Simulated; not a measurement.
## How far a parabola holds: energy against volume of rock-salt RbI

Results of PBE (plane waves, PAW) for rock-salt RbI. Run with plane-wave cutoff 520 eV, 8×8×8 k mesh, Fermi–Dirac smearing 0.01 eV, scalar-relativistic PAW data made under PBE. The cell has no free parameter but its volume, all volumes share cutoff and mesh, and the runs aren't spin-polarised. Energies are free energies at the run's smearing, counted from the lowest row; static lattice.

```csv
V (Å³/atom),E (meV/atom)
49.324,?
50.374,2.69
51.423,0.65
52.473,0.00
53.522,0.58
54.571,2.25
```

Fit E of the 5 rows that show it with a parabola. With u = V - 52.5, the rows have u = -2.1260, -1.0770, -0.0270, 1.0220, 2.0710. Least squares gives E = -0.004 - 0.0597·u + 0.56125·u². Residuals (row less fit): 0.030, -0.061, 0.002, 0.059, -0.030; standard error 0.067 (degrees of freedom: 2). The fitted curve has its minimum at V = 52.6, where E = -0.01. Its curvature is d²E/dV² = 2 × 0.56125 meV/Å⁶, so B = V0·d²E/dV² × 0.1602 = 9.45 GPa.

**Question.** Predict the withheld E at V = 49.324 from the fit, and compare with the calculation.

**Answer.** u = -3.1760, so E = -0.004 - 0.0597 × (-3.1760) + 0.56125 × (-3.1760)² = 5.847 meV/atom. The calculation gives 6.30 meV/atom, 0.453 meV/atom above the prediction (7.2 % of the range of E in the table). The row lies outside the fitted rows, so this is an extrapolation. From the scatter of the fitted rows alone, a prediction at this place has a standard error of 0.159 meV/atom, so the miss is 2.9 times that.

The residuals are curvature that a parabola lacks, not noise. A solid that stiffens under compression and softens on expansion lies above the parabola at the compressed end and under it at the expanded end, as this row does. A third-order Birch-Murnaghan fit to the whole scan has B0 = 9.4 GPa. Only scans are tabulated whose curvature falls smoothly with volume, and where the parabola meets the shown rows within 5 % of their range and misses the end by 0.1 meV or more.

Measured, for comparison: bulk modulus 13.1 GPa (4 K, no zero-point or thermal correction; as tabulated in Doll and Stoll (1998), arXiv:cond-mat/9801031). Computed less measured: bulk modulus -28 %.

Spin–orbit coupling is not included.

The program is an electronic-structure code.
